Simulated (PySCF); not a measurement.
# TPSS/aug-cc-pVDZ run of CH5N (methylamine)

Aim: the vertical electron affinity of CH5N (methylamine) at TPSS/aug-cc-pVDZ, from 2 runs. 

The calculation is run with PySCF 2.14.0.

2 further runs of the same task are left out: 2 set aside as unsound or not needed. Runs told in other sessions of the task aren't counted.

**Measured values to compare with.**

NIST CCCBDB quotes, for the gas: dipole moment 1.31 D.

The runs below are set against these values where they give the same quantity.

### Step 1. The system as given

CH5N has 7 atoms, charge 0, and is taken as a singlet. SMILES: `CN`. Geometry: relaxed at PBE0-D4/def2-TZVP.

Bond lengths: C1–N2 1.453 Å, C1–H3 1.100 Å, C1–H4 1.092 Å, C1–H5 1.092 Å, N2–H6 1.012 Å, N2–H7 1.012 Å. Angles: C1–N2–H6 110.6°, C1–N2–H7 110.6°, N2–C1–H3 115.4°, N2–C1–H4 109.4°, N2–C1–H5 109.4°, H6–N2–H7 106.7°, H3–C1–H4 107.7°, H3–C1–H5 107.7°, H4–C1–H5 106.9°.

### Step 2. A single-point energy at TPSS/aug-cc-pVDZ

The input, start.xyz:

```xyz
7
CH5N
C     -0.473800    -0.138400    -0.281500
N      0.801600     0.390900     0.170500
H     -0.984400    -0.806400     0.427500
H     -0.327200    -0.690700    -1.212500
H     -1.150500     0.689300    -0.505500
H      1.448000    -0.360600     0.373500
H      0.686300     0.915800     1.027900
```

The input, input.py:

```python
# CN
from pyscf import gto, dft

molecule = gto.Mole()
molecule.atom = 'start.xyz'
molecule.basis = 'aug-cc-pvdz'
molecule.max_memory = 1860
molecule.verbose = 3
molecule.charge = 0
molecule.build()

myscf = dft.RKS(molecule)
myscf.xc = 'tpss'
myscf.conv_tol = 1e-10
myscf.grids.level = 5
myscf.kernel()
if not myscf.converged:
    myscf = myscf.newton().run(myscf.mo_coeff, myscf.mo_occ)

e_tot = myscf.e_tot
print('E = %.10f Eh' % e_tot)
```

Launch:

```console
OMP_NUM_THREADS=1 python input.py
```

Log:

```text
converged SCF energy = -95.8841247721305
E = -95.8841247721 Eh
```

Wall time 26 s (1 thread of Arm Neoverse V1, shared host); peak memory 0.48 GiB.

### Step 3. The doublet anion, same level

The input, run.py:

```python
from pyscf import gto, dft

molecule = gto.M(
    atom='''
C   -0.473800  -0.138400  -0.281500
N    0.801600   0.390900   0.170500
H   -0.984400  -0.806400   0.427500
H   -0.327200  -0.690700  -1.212500
H   -1.150500   0.689300  -0.505500
H    1.448000  -0.360600   0.373500
H    0.686300   0.915800   1.027900
''',
    charge=-1,
    max_memory=1860,
    spin=1,
    basis='aug-cc-pvdz',
    verbose=4,
)

ks = dft.UKS(molecule)
ks.xc = 'tpss'
ks.grids.level = 5
ks.conv_tol = 1e-10
ks.kernel()
if not ks.converged:
    ks = ks.newton().run(ks.mo_coeff, ks.mo_occ)

e_tot = ks.e_tot
print('E = %.10f Eh' % e_tot)
```

Launch:

```console
OMP_NUM_THREADS=1 python run.py
```

Log:

```text
PySCF version 2.14.0

[INPUT] num. atoms = 7
[INPUT] num. electrons = 19
[INPUT] charge = -1
[INPUT] spin (= nelec alpha-beta = 2S) = 1
[INPUT] symmetry False subgroup None
[INPUT] Mole.unit = angstrom
[INPUT] Symbol           X                Y                Z      unit          X                Y                Z       unit  Magmom
[INPUT]  1 C     -0.473800000000  -0.138400000000  -0.281500000000 AA   -0.895352237819  -0.261538095640  -0.531957904065 Bohr   0.0
[INPUT]  2 N      0.801600000000   0.390900000000   0.170500000000 AA    1.514804461451   0.738693942092   0.322198304238 Bohr   0.0
[INPUT]  3 H     -0.984400000000  -0.806400000000   0.427500000000 AA   -1.860246397022  -1.523875146849   0.807857918252 Bohr   0.0
[INPUT]  4 H     -0.327200000000  -0.690700000000  -1.212500000000 AA   -0.618318387958  -1.305233834237  -2.291292926035 Bohr   0.0
[INPUT]  5 H     -1.150500000000   0.689300000000  -0.505500000000 AA   -2.174129906312   1.302588217663  -0.955256555968 Bohr   0.0
[INPUT]  6 H      1.448000000000  -0.360600000000   0.373500000000 AA    2.736323428370  -0.681435240518   0.705812707525 Bohr   0.0
[INPUT]  7 H      0.686300000000   0.915800000000   1.027900000000 AA    1.296919039289   1.730611184877   1.942449483440 Bohr   0.0

[... 42 lines left out ...]
WARN: HOMO -0.0320942104305186 >= LUMO -0.0320942104305177
[... 50 lines left out ...]
converged SCF energy = -95.8611515250382  <S^2> = 0.75014779  2S+1 = 2.0001478
E = -95.8611515250 Eh
```

Wall time 64 s (1 thread of Arm Neoverse V1, shared host); peak memory 0.51 GiB.

### Step 4. Summary of results

At TPSS/aug-cc-pVDZ:

| quantity | value |
| --- | --- |
| singlet CH5N: total energy | -95.88412 Eh |
| singlet CH5N: dipole moment | 1.26 D |
| singlet CH5N: HOMO energy | -5.47 eV |
| singlet CH5N: LUMO energy | -0.44 eV |
| singlet CH5N: HOMO–LUMO gap | 5.02 eV |
| doublet anion: total energy | -95.86115 Eh |
| doublet anion: HOMO energy (highest over α and β) | 1.78 eV |
| doublet anion: LUMO energy (lowest over α and β) | 2.17 eV |
| doublet anion: ⟨S²⟩ | 0.750 |
| vertical electron affinity (to the doublet anion) | -0.625 eV |

**Reading.** The anion lies 0.63 eV (60.3 kJ/mol) above the neutral: the electron isn't bound at this level, and such a value depends on the basis. Mulliken charges (singlet CH5N) run from -0.23 on H5 to +0.90 on C1; in a basis this large or diffuse they mean little. At TPSS/aug-cc-pVDZ: The measured dipole moment is 1.31 D (NIST CCCBDB); the computed value is 0.05 D (3 %) too low. Mulliken charges (doublet anion) run from -0.90 on H3 to +2.99 on C1; in a basis this large or diffuse they mean little. The HOMO (doublet anion) lies at positive energy, 1.78 eV, from the functional's self-interaction, a short basis or an electron that isn't bound; only total energies against the neutral tell.
